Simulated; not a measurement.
# CHP (singlet): correlated methods under varied settings at distance C1–H3 = 1.297 Å

What do other methods and options give for CHP (singlet) at this geometry, and how long do they take?

The runs use an electronic-structure code, Gaussian basis; the settings change from run to run.

17 further runs of the same task are left out: 14 that didn't finish, 3 set aside as unsound or not needed. Runs told in other sessions of the task aren't counted.

### 1 The geometry

The geometry derives from a PBE0/def2-TZVP stationary point (not a proven minimum). One bond is set to the value named and the two fragments are kept rigid.

3 atoms, charge 0, spin multiplicity 1.

Atoms are counted from 1 here; the program's logs count them from 0.

Bond lengths: C1–P2 1.531 Å, C1–H3 1.297 Å. Angles: P2–C1–H3 180.0°.

Geometry (Å):

```tsv
atom	x (Å)	y (Å)	z (Å)
C1	0.0000	0.0000	0.0779
P2	0.0000	0.0000	-1.4527
H3	0.0000	0.0000	1.3749
```

### 2 CISD/6-31G

in.yaml

```yaml
crystal:
  periodic: [false, false, false]
  atoms:
    - {symbol: C, position_ang: [0.000000, 0.000000, 0.077867]}
    - {symbol: P, position_ang: [0.000000, 0.000000, -1.452733]}
    - {symbol: H, position_ang: [0.000000, 0.000000, 1.374867]}
basis:
  gaussian: {orbitals: 6-31G, fitting: {mean_field: def2-universal-jkfit}}
correlation: {active_space: {ras: {orbitals: [11, 0, 13], electrons: 22, max_holes: 2, max_particles: 2}, fixed_orbitals: true}}
```

The run is started by

```bash
dft run in.yaml --threads 1 --pin off --events-out ev --progress --plain --max-ram 2393MiB
```

What it wrote:

```text
Functional definition: HF
  name "HF"
  cite "Fock, Z. Phys. 61, 126 (1930) doi:10.1007/BF01340294"
  parent pbe
  exchange = exact_x
  correlation = 0
221 factors; integrals over basis functions are off by at most 7.0e-2 eV
mean field evaluation 1: about -10313.3965 eV, gradient 9.1e0 eV
mean field evaluation 2: about -10313.7161 eV, gradient 3.5e0 eV
mean field evaluation 4: about -10313.7700 eV, gradient 2.7e-1 eV
mean field evaluation 8: about -10313.7704 eV, gradient 1.9e-6 eV
mean field -10313.77044438 eV, -379.0240729064 hartree, gradient 1.9e-6 eV, S^2 0.000000; 0 other end points of the search recorded, 0 dependent functions left out
reference -10313.77044438 eV, -379.0240729064 hartree; 11, 11 occupied and 13, 13 virtual orbitals, 221 factors
state -10318.41138355 eV, -379.1946242750 hartree
Total energy: -10318.41138355 eV, -379.1946242750 hartree
```

Run time: 0.99 s. Hardware: 1 thread of Arm Neoverse V1, shared host.

From the report: 8,928 determinants.

### 3 CASSCF(8,4)/6-31G*

in.yaml

```yaml
crystal:
  periodic: [false, false, false]
  atoms:
    - {symbol: C, position_ang: [0.000000, 0.000000, 0.077867]}
    - {symbol: P, position_ang: [0.000000, 0.000000, -1.452733]}
    - {symbol: H, position_ang: [0.000000, 0.000000, 1.374867]}
basis:
  gaussian: {orbitals: "6-31G*"}
correlation: {active_space: {window: {electrons: 8, orbitals: 4}}}
scf: {lower_state_search: off}
output: {forces: true}
```

The command is unchanged.

What it wrote (excerpt; [...] marks lines left out):

```text
Functional definition: HF
  name "HF"
  cite "Fock, Z. Phys. 61, 126 (1930) doi:10.1007/BF01340294"
  parent pbe
[...]
343 factors; integrals over basis functions are off by at most 8.2e-4 eV
[...]
mean field -10315.18653974 eV, -379.0761134510 hartree, gradient 2.7e-6 eV, S^2 0.000000; 0 other end points of the search recorded, 0 dependent functions left out
reference -10315.18653974 eV, -379.0761134510 hartree; 11, 11 occupied and 25, 25 virtual orbitals, 343 factors
state -10315.18653974 eV, -379.0761134510 hartree
[...]
Total energy: -10315.18653974 eV, -379.0761134510 hartree
Atom 0 at     0.000000     0.000000     0.077867 Å, force     0.000000     0.000000     4.470355 eV/Å
Atom 1 at     0.000000     0.000000    -1.452733 Å, force    -0.000000    -0.000000     0.978088 eV/Å
Atom 2 at     0.000000     0.000000     1.374867 Å, force    -0.000000    -0.000000    -5.448443 eV/Å
Dipole moment:     0.000000    -0.000000     0.171709 e Å
Checks for a lower state left out: stability, starts, cluster_reference, orbital_swaps, neighbouring_geometries, increment
```

It took 0.24 s on 1 thread of Arm Neoverse V1, shared host.

From the report: 1 determinant; active occupations 2.00, 2.00, 2.00, 2.00. With so small a space the active step adds no correlation: the energy is the mean field's.

### 4 CCSD(T) on RHF/6-31G

in.yaml: that of step 3 with these lines changed.

```diff
@@ -7,5 +7,5 @@
 basis:
-  gaussian: {orbitals: "6-31G*"}
-correlation: {active_space: {window: {electrons: 8, orbitals: 4}}}
+  gaussian: {orbitals: 6-31G}
+magnetization: {spin_polarized: false}
+correlation: {method: ccsd_t, electrons: outside_noble_gas}
 scf: {lower_state_search: off}
-output: {forces: true}
```

Same command.

What it wrote (excerpt; [...] marks lines left out):

```text
Functional definition: HF
  name "HF"
  cite "Fock, Z. Phys. 61, 126 (1930) doi:10.1007/BF01340294"
  parent pbe
[...]
299 factors; integrals over basis functions are off by at most 2.3e-4 eV
[...]
mean field -10313.77134939 eV, -379.0241061646 hartree, gradient 2.5e-6 eV, S^2 0.000000; 0 other end points of the search recorded, 0 dependent functions left out
6 core orbitals not correlated: weight in the atoms' cores, before any rotation towards them, 1.000 or more for the frozen orbitals, at most 0.000 for the correlated occupied ones
reference -10313.77134939 eV, -379.0241061646 hartree; 5, 5 occupied and 13, 13 virtual orbitals, 299 factors
second order -4.78355972 eV of doubles, -0.00000000 eV of singles
cycle   1  -4.57280505 eV  change    2.1e-1 eV  update   9.0e-2
[...]
cycle  10  -4.96035119 eV  change   -5.8e-6 eV  update   2.6e-6
perturbative correction -0.18784092 eV, -0.0069030264 hartree
Total energy: -10318.91954150 eV, -379.2132987351 hartree
Checks for a lower state left out: stability, starts, cluster_reference, orbital_swaps, neighbouring_geometries, increment
```

It took 0.21 s on 1 thread of Arm Neoverse V1, shared host.

From the report: correlation -5.1482 eV; T1 0.015; largest double amplitude 0.14.

### 5 CCSD(T)/6-31G

in.yaml

```yaml
crystal:
  periodic: [false, false, false]
  atoms:
    - {symbol: C, position_ang: [0.000000, 0.000000, 0.077867]}
    - {symbol: P, position_ang: [0.000000, 0.000000, -1.452733]}
    - {symbol: H, position_ang: [0.000000, 0.000000, 1.374867]}
basis:
  gaussian: {orbitals: 6-31G}
magnetization: {spin_polarized: true, initial_magnetization: 0}
hamiltonian: {xc: {name: PBE}}
correlation: {method: ccsd_t, electrons: outside_noble_gas, diis_vectors: 1}
scf: {omitted_lower_state_checks: [cluster_reference]}
```

The command is unchanged.

What it wrote (excerpt; [...] marks lines left out):

```text
Functional definition: PBE
  name "PBE"
  cite "Perdew, Burke & Ernzerhof, Phys. Rev. Lett. 77, 3865 (1996) doi:10.1103/PhysRevLett.77.3865"
  parent pbe
[...]
299 factors; integrals over basis functions are off by at most 2.3e-4 eV
[...]
mean field -10332.45913985 eV, -379.7108697972 hartree, gradient 1.8e-7 eV, S^2 0.000000; 0 other end points of the search recorded, 0 dependent functions left out
6 core orbitals not correlated: weight in the atoms' cores, before any rotation towards them, 1.000 or more for the frozen orbitals, at most 0.000 for the correlated occupied ones
reference -10313.43954633 eV, -379.0119126272 hartree; 5, 5 occupied and 13, 13 virtual orbitals, 299 factors
second order -5.09176348 eV of doubles, -0.22523703 eV of singles
cycle   1  -4.75680919 eV  change    5.4e-1 eV  update   1.0e-1
[...]
cycle  17  -5.17932234 eV  change   -1.9e-6 eV  update   1.7e-6
perturbative correction -0.22130236 eV, -0.0081327118 hartree
Total energy: -10318.84017103 eV, -379.2103819244 hartree
Checks for a lower state left out: cluster_reference
```

It took 0.93 s on 1 thread of Arm Neoverse V1, shared host.

From the report: ⟨S²⟩ of the determinant 0.000 (pure singlet: 0.00); correlation -5.4006 eV; T1 0.012; largest double amplitude 0.14. The orbitals are Kohn-Sham ones, so correlation energy and T1 don't compare with those on Hartree-Fock orbitals.

### 6 CASSCF(4,5)/6-31G

in.yaml

```yaml
crystal:
  periodic: [false, false, false]
  atoms:
    - {symbol: C, position_ang: [0.000000, 0.000000, 0.077867]}
    - {symbol: P, position_ang: [0.000000, 0.000000, -1.452733]}
    - {symbol: H, position_ang: [0.000000, 0.000000, 1.374867]}
basis:
  gaussian: {orbitals: 6-31G}
correlation: {active_space: {window: {electrons: 4, orbitals: 5}, states: [{multiplicity: 1, weights: [0.5, 1]}]}}
output: {forces: true}
```

Same command.

What it wrote (excerpt; [...] marks lines left out):

```text
Functional definition: HF
  name "HF"
  cite "Fock, Z. Phys. 61, 126 (1930) doi:10.1007/BF01340294"
  parent pbe
[...]
498 factors; integrals over basis functions are off by at most 1.1e-7 eV
[...]
mean field -10313.77144433 eV, -379.0241096539 hartree, gradient 2.5e-6 eV, S^2 0.000000; 0 other end points of the search recorded, 0 dependent functions left out
reference -10313.77144433 eV, -379.0241096539 hartree; 11, 11 occupied and 13, 13 virtual orbitals, 498 factors
state -10315.78626448 eV, -379.0981529286 hartree
state -10309.99933464 eV, -378.8854871794 hartree
[...]
Total energy: -10311.92831125 eV, -378.9563757625 hartree
Atom 0 at     0.000000     0.000000     0.077867 Å, force    -0.000000     0.000000    14.030422 eV/Å
Atom 1 at     0.000000     0.000000    -1.452733 Å, force     0.000000    -0.000000    -8.538978 eV/Å
Atom 2 at     0.000000     0.000000     1.374867 Å, force     0.000000    -0.000000    -5.491444 eV/Å
Dipole moment:     0.000000    -0.000000     0.308363 e Å
```

It took 1.3 s on 1 thread of Arm Neoverse V1, shared host.

From the report: 100 determinants; active occupations (of the averaged states) 1.77, 1.47, 0.53, 0.23, 0.01.

### 7 BCCD(T) on RHF/6-31G*

in.yaml

```yaml
crystal:
  periodic: [false, false, false]
  atoms:
    - {symbol: C, position_ang: [0.000000, 0.000000, 0.077867]}
    - {symbol: P, position_ang: [0.000000, 0.000000, -1.452733]}
    - {symbol: H, position_ang: [0.000000, 0.000000, 1.374867]}
basis:
  gaussian: {orbitals: "6-31G*"}
magnetization: {spin_polarized: false}
correlation: {method: bccd_t, electrons: outside_noble_gas}
scf: {lower_state_search: full}
```

Same command.

What it wrote (excerpt; [...] marks lines left out):

```text
Functional definition: HF
  name "HF"
  cite "Fock, Z. Phys. 61, 126 (1930) doi:10.1007/BF01340294"
  parent pbe
[...]
343 factors; integrals over basis functions are off by at most 8.2e-4 eV
[...]
mean field -10315.18653974 eV, -379.0761134510 hartree, gradient 2.7e-6 eV, S^2 0.000000; 0 other end points of the search recorded, 0 dependent functions left out; unrestricted orbitals would lower it
6 core orbitals not correlated: weight in the atoms' cores, before any rotation towards them, 1.000 or more for the frozen orbitals, at most 0.000 for the correlated occupied ones
reference -10315.18653974 eV, -379.0761134510 hartree; 5, 5 occupied and 25, 25 virtual orbitals, 343 factors
second order -6.65397793 eV of doubles, -0.00000000 eV of singles
cycle   1  -6.63494877 eV  change    1.9e-2 eV  update   9.4e-2
[...]
cycle  10  -7.03464867 eV  change    2.0e-6 eV  update   5.2e-6
perturbative correction -0.41230622 eV, -0.0151519743 hartree
Total energy: -10322.63349463 eV, -379.3497839955 hartree
```

Wall time 0.51 s (1 thread of Arm Neoverse V1, shared host).

From the report: correlation -7.4470 eV; largest double amplitude 0.12.

### 8 CCSDT/6-31G

in.yaml: that of step 7 with these lines changed.

```diff
@@ -7,5 +7,5 @@
 basis:
-  gaussian: {orbitals: "6-31G*"}
+  gaussian: {orbitals: 6-31G}
 magnetization: {spin_polarized: false}
-correlation: {method: bccd_t, electrons: outside_noble_gas}
-scf: {lower_state_search: full}
+hamiltonian: {xc: {name: r2SCAN}}
+correlation: {method: ccsdt, electrons: outside_noble_gas}
```

Same command.

What it wrote (excerpt; [...] marks lines left out):

```text
Functional definition: r2SCAN
  name "r2SCAN"
  cite "Furness, Kaplan, Ning, Perdew & Sun, J. Phys. Chem. Lett. 11, 8208 (2020) doi:10.1021/acs.jpclett.0c02405"
  cite "Furness, Kaplan, Ning, Perdew & Sun, J. Phys. Chem. Lett. 11, 9248 (2020) doi:10.1021/acs.jpclett.0c03077"
  parent r2scan
[...]
498 factors; integrals over basis functions are off by at most 1.1e-7 eV
[...]
mean field -10336.63764710 eV, -379.8644271064 hartree, gradient 8.2e-6 eV, S^2 0.000000; 0 other end points of the search recorded, 0 dependent functions left out
6 core orbitals not correlated: weight in the atoms' cores, before any rotation towards them, 1.000 or more for the frozen orbitals, at most 0.000 for the correlated occupied ones
reference -10313.55207343 eV, -379.0160479219 hartree; 5, 5 occupied and 13, 13 virtual orbitals, 498 factors
second order -5.03443629 eV of doubles, -0.15707756 eV of singles
cycle   1  -4.69683780 eV  change    4.8e-1 eV  update   1.1e-1
[...]
cycle  14  -5.32372853 eV  change   -9.7e-7 eV  update   2.5e-7
Total energy: -10318.87580196 eV, -379.2116913368 hartree
```

It took 1.7 s on 1 thread of Arm Neoverse V1, shared host.

From the report: correlation -5.3237 eV; T1 0.011; largest double amplitude 0.14. The orbitals are Kohn-Sham ones, so correlation energy and T1 don't compare with those on Hartree-Fock orbitals.

### 9 CCSDT(Q) on RHF/def2-mTZVP

in.yaml: that of step 8 with these lines changed.

```diff
@@ -7,5 +7,4 @@
 basis:
-  gaussian: {orbitals: 6-31G}
+  gaussian: {orbitals: def2-mTZVP}
 magnetization: {spin_polarized: false}
-hamiltonian: {xc: {name: r2SCAN}}
-correlation: {method: ccsdt, electrons: outside_noble_gas}
+correlation: {method: ccsdt_q, electrons: outside_noble_gas}
```

The command is unchanged.

What it wrote (excerpt; [...] marks lines left out):

```text
Functional definition: HF
  name "HF"
  cite "Fock, Z. Phys. 61, 126 (1930) doi:10.1007/BF01340294"
  parent pbe
[...]
678 factors; integrals over basis functions are off by at most 2.4e-7 eV
[...]
mean field -10316.03427738 eV, -379.1072672346 hartree, gradient 2.6e-6 eV, S^2 0.000000; 0 other end points of the search recorded, 0 dependent functions left out; unrestricted orbitals would lower it
6 core orbitals not correlated: weight in the atoms' cores, before any rotation towards them, 1.000 or more for the frozen orbitals, at most 0.000 for the correlated occupied ones
reference -10316.03427738 eV, -379.1072672346 hartree; 5, 5 occupied and 33, 33 virtual orbitals, 678 factors
second order -6.81758830 eV of doubles, -0.00000000 eV of singles
cycle   1  -6.77037957 eV  change    4.7e-2 eV  update   1.1e-1
[...]
cycle  15  -7.62756939 eV  change   -5.8e-7 eV  update   1.8e-7
perturbative correction -0.03945539 eV, -0.0014499587 hartree
Total energy: -10323.70130216 eV, -379.3890251982 hartree
```

Wall time 6 s (1 thread of Arm Neoverse V1, shared host).

From the report: correlation -7.6670 eV; T1 0.016; largest double amplitude 0.13.

### 10 CCSD(T) on RHF/def2-TZVP

in.yaml: that of step 9 with these lines changed.

```diff
@@ -7,4 +7,7 @@
 basis:
-  gaussian: {orbitals: def2-mTZVP}
+  gaussian: {orbitals: def2-TZVP}
 magnetization: {spin_polarized: false}
-correlation: {method: ccsdt_q, electrons: outside_noble_gas}
+hamiltonian: {pseudopotentials: {relativity: scalar}}
+correlation: {method: ccsd_t, electrons: outside_noble_gas}
+accuracy: high
+output: {forces: true}
```

The command is unchanged.

What it wrote (excerpt; [...] marks lines left out):

```text
Functional definition: HF
  name "HF"
  cite "Fock, Z. Phys. 61, 126 (1930) doi:10.1007/BF01340294"
  parent pbe
[...]
1068 factors; integrals over basis functions are off by at most 4.1e-9 eV
[...]
mean field -10336.69096795 eV, -379.8663866113 hartree, gradient 8.1e-8 eV, S^2 0.000000; 0 other end points of the search recorded, 0 dependent functions left out; unrestricted orbitals would lower it
6 core orbitals not correlated: weight in the atoms' cores, before any rotation towards them, 1.000 or more for the frozen orbitals, at most 0.000 for the correlated occupied ones
reference -10336.69096795 eV, -379.8663866113 hartree; 5, 5 occupied and 63, 63 virtual orbitals, 1068 factors
second order -8.14642421 eV of doubles, -0.00000000 eV of singles
cycle   1  -8.07807073 eV  change    6.8e-2 eV  update   9.6e-2
[...]
cycle  23  -8.51147485 eV  change   4.8e-11 eV  update  2.6e-10
perturbative correction -0.55434424 eV, -0.0203717752 hartree
[...]
Total energy: -10345.75678704 eV, -380.1995493180 hartree
Relativity: scalar
Atom 0 at     0.000000     0.000000     0.077867 Å, force    -0.000000     0.000000     5.761908 eV/Å
Atom 1 at     0.000000     0.000000    -1.452733 Å, force     0.000000    -0.000000    -1.203500 eV/Å
Atom 2 at     0.000000     0.000000     1.374867 Å, force    -0.000000     0.000000    -4.558408 eV/Å
Dipole moment:    -0.000000     0.000000     0.114354 e Å
```

Wall time 13 s (1 thread of Arm Neoverse V1, shared host); peak memory 0.34 GiB.

From the report: correlation -9.0658 eV; T1 0.016; largest double amplitude 0.10.

### 11 All runs side by side

Where basis and cores are those of an earlier FCI/6-31G run (-10318.9632 eV), and the records show the same count of frozen orbitals and kind of state, the miss against it is given; a blank cell means that this couldn't be shown.

```tsv
level	correlated	functions	energy (eV)	from FCI (meV)	time
CISD/6-31G	all	24	-10318.4114		0.99 s
CASSCF(8,4)/6-31G*		36	-10315.1865		0.24 s
CCSD(T) on RHF/6-31G	outside noble gas	24	-10318.9195	43.6	0.21 s
CCSD(T)/6-31G (on PBE orbitals)	outside noble gas	24	-10318.8402	123.0	0.93 s
CASSCF(4,5)/6-31G (mean of several states)		24	-10311.9283		1.3 s
BCCD(T) on RHF/6-31G*	outside noble gas	36	-10322.6335		0.51 s
CCSDT/6-31G (on r2SCAN orbitals)	outside noble gas	24	-10318.8758	87.4	1.7 s
CCSDT(Q) on RHF/def2-mTZVP	outside noble gas	44	-10323.7013		6 s
CCSD(T) on RHF/def2-TZVP (relativity set)	outside noble gas	74	-10345.7568		13 s
```

### 12 Outcome

| quantity | value |
| --- | --- |
| runs | 9 |
| quickest | CCSD(T) on RHF/6-31G, 0.21 s |
| slowest | CCSD(T) on RHF/def2-TZVP (relativity set), 13 s |

Total energies in different bases, with other cores or another treatment of relativity can't be set against each other. CCSD(T) on RHF/def2-TZVP (relativity set) took 60 times as long as CCSD(T) on RHF/6-31G; the jobs differ in more than the method. Among the correlated runs with a miss given, it spans +44 to +123 meV. Cores frozen from Kohn-Sham orbitals shift the total energy.
